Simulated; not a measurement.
**P3Ir: competing structures**

Computed with an electronic-structure code, DFT PBE, scalar-relativistic, plane waves, PAW. Settings: cutoff 420 eV, Γ-centred meshes no coarser than 0.19 Å⁻¹ for metals and 0.3 Å⁻¹ for insulators (2π included), Gaussian smearing.

All energies are static (0 K, no zero-point motion). The comparison covers the computed candidates alone. For metals, differences of a few meV/atom aren't resolved. No dispersion correction is applied, so the spacing between layers, chains or molecules is poorly fixed, and with it the volume and density (P3Ir P6_3/mmc). Spin–orbit coupling is left out. No run is spin-polarised.

```
#                             started from         space group  atoms  V (Å³/atom)  ΔE (meV/atom)  gap on mesh (eV)
1                            database cell      Im-3 (No. 204)     16         16.5              0              0.13
2  sites of a reported ScCl3 cell, changed       R-3 (No. 148)      8         19.6            464              0.59
3            sites of a reported GeP3 cell      R-3m (No. 166)      8         15.2            535              0.00
4                      Na3As type, changed  P6_3/mmc (No. 194)      8         22.1            886              0.23
5                         BiF3 (D0_3) type     Fm-3m (No. 225)      4         14.0           1133              0.00
```

The lowest structure: Space group Im-3 (No. 204), cubic, a = 8.080 Å. P has 2 P at 2.26–2.35 Å and 2 Ir at 2.36 Å; around Ir lie 6 P at 2.36 Å. Its energy against the elements is -0.680 eV/atom. Formation energies are uncorrected and refer to the lowest elemental structures computed at the same level.

```cif
data_structure
_symmetry_space_group_name_H-M 'Im-3'
_symmetry_Int_Tables_number 204
_cell_length_a 8.0797
_cell_length_b 8.0797
_cell_length_c 8.0797
_cell_angle_alpha 90.000
_cell_angle_beta 90.000
_cell_angle_gamma 90.000
_cell_volume 527.45
loop_
_atom_site_label
_atom_site_type_symbol
_atom_site_symmetry_multiplicity
_atom_site_Wyckoff_symbol
_atom_site_fract_x
_atom_site_fract_y
_atom_site_fract_z
_atom_site_occupancy
P1 P 24 g 0.64550 0.00000 0.13969 1
Ir1 Ir 8 c 0.75000 0.25000 0.25000 1
```

The second: Space group R-3 (No. 148), trigonal, a = 6.592 Å, c = 12.497 Å. Around P lie 2 P at 2.29 Å and 2 Ir at 2.37–2.41 Å (next P at 2.86 Å); around Ir lie 6 P at 2.37–2.41 Å.

Time and hardware: 9 of the runs behind this needed 5.2 s to 4.3 min of wall time each (median 56 s), on 1 to 2 threads of various Arm Neoverse and Intel Xeon processors (where recorded). Launch command of the longest: `dft run input.yaml --threads 1 --pin off --max-ram 2560MiB --backend cpu --events-out ev --progress --plain --runs-dir out`. Some hosts were shared with other jobs. The program was a development build.
